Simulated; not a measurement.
ZrN (rock salt, Fm-3m), PBE (plane waves, PAW), all energies at zero smearing, with the estimated change up to a 700 eV cutoff added, with one set of potentials and settings (totals compare only within such a set). Cell of 2 atoms (1 Zr, 1 N): -4571.315 eV.

```json
[
 {"element": "Zr", "reference phase": "P6_3/mmc, 2 atoms in the cell", "E (eV/atom)": "-4183.8362"},
 {"element": "N", "reference phase": "Pa-3, 8 atoms in the cell", "E (eV/atom)": "-384.0325"}
]
```

Formation energy per atom, worked out: (-4571.315 − 1×(-4183.8362) − 1×(-384.0325))/2 = -1.723 eV/atom (-166 kJ per mol of atoms), at 0 K, without zero-point energy or fitted corrections.

Measured, for comparison: ΔH_f (eV/atom) -1.89 [room temperature; 298 K; as given in Rico Friedrich, Stefano Curtarolo, The Journal of Chemical Physics (2024), arXiv:2310.18187] against -1.72. The calculation is for a static lattice.

The cell was relaxed with PBE under the symmetry of its start. The run is not spin-polarised. The references are the lowest solids computed at this level, not always the standard phases (solids in place of the gases).

Potentials: the later of the program's two PAW sets.
